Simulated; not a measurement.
Results of r²SCANh (PAW) for TlInTe2 (I4/mcm, No. 140).

Run with plane-wave cutoff 520 eV, 4×4×4 k mesh, Fermi–Dirac smearing 0.01 eV, scalar-relativistic PAW data made under PBE.

Cell (measured lattice):

```cif
data_In2Te4Tl2
_chemical_formula_sum 'Tl2 In2 Te4'
_space_group_name_H-M_alt 'P 1'
_space_group_IT_number 1
_cell_length_a 6.99755
_cell_length_b 6.99755
_cell_length_c 6.99755
_cell_angle_alpha 105.265
_cell_angle_beta 105.265
_cell_angle_gamma 118.258
loop_
_space_group_symop_operation_xyz
  'x, y, z'
loop_
_atom_site_label
_atom_site_type_symbol
_atom_site_fract_x
_atom_site_fract_y
_atom_site_fract_z
_atom_site_occupancy
Tl1 Tl 0.25000 0.25000 0.00000 1
Tl2 Tl 0.75000 0.75000 0.00000 1
In1 In 0.75000 0.25000 0.50000 1
In2 In 0.25000 0.75000 0.50000 1
Te1 Te 0.68130 0.18130 0.86260 1
Te2 Te 0.18130 0.31870 0.50000 1
Te3 Te 0.31870 0.81870 0.13740 1
Te4 Te 0.81870 0.68130 0.50000 1
```

Q: What does this level give for the band gap, smallest direct gap on the k points sampled and Γ–Γ gap?

A: 
band gap: 1.19 eV
smallest direct gap on the k points sampled: 1.33 eV
Γ–Γ gap: 3.32 eV

Measured, for comparison: band gap 0.75 ± 0.05 eV (temperature not stated, midpoint of the printed range, thermal gap, spread of authors; as tabulated in arXiv:0804.1639).

Note: cell and atoms aren't relaxed at this level (largest force component 0.10 eV/Å, pressure 1.0 GPa).

Spin–orbit coupling is not included; with these elements it can move the gap by several tenths of an eV or more.

Static lattice: no zero-point or thermal effects.

It cost roughly 11 core-minutes of CPU time.
